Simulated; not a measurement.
Question: WS$_{2}$ in space group P6_3/mmc (No. 194; W on 2c, S on 4f) is relaxed with the unnamed program at the r²SCAN+D4 level (PAW). What lattice parameters of the conventional cell result?

Answer: a = 3.172 Å, c = 12.552 Å.

Question: Give the free coordinates with the occupied sites.

Answer: In one choice of origin and axes:

```
atom  site  symmetry       x       y       z
----  ----  --------  ------  ------  ------
W       2c      -6m2  0.3333  0.6667  0.2500
S       4f       3m.  0.6667  0.3333  0.1257
```

Question: Is it a metal or does it have a gap at this level?

Answer: A gap of 1.18 eV, indirect.

Measured, for comparison: gap (eV) 1.35 [bulk 2H; room temperature; as given in Carlos M. O. Bastos, Rafael Besse, Juarez L. F. Da Silva et al., Physical Review Materials (2019), arXiv:1903.08112] against 1.18; a (Å) 3.153 [room temperature; 300 K; as given in arXiv:1605.07067] against 3.172; c (Å) 12.323 [room temperature; 300 K; as given in arXiv:1605.07067] against 12.552. The calculation is for a static lattice.

Symmetry was held in the r²SCAN+D4 relaxation; phonons on a q-mesh show no instability. No spin polarisation was allowed. Scalar-relativistic: spin–orbit coupling is off unless named, which matters more the heavier the elements.

Potentials: the earlier of the program's two PAW sets. The files were generated under PBE; for other functionals the program regenerates the frozen cores, and for LDA and PBEsol the local potential too.
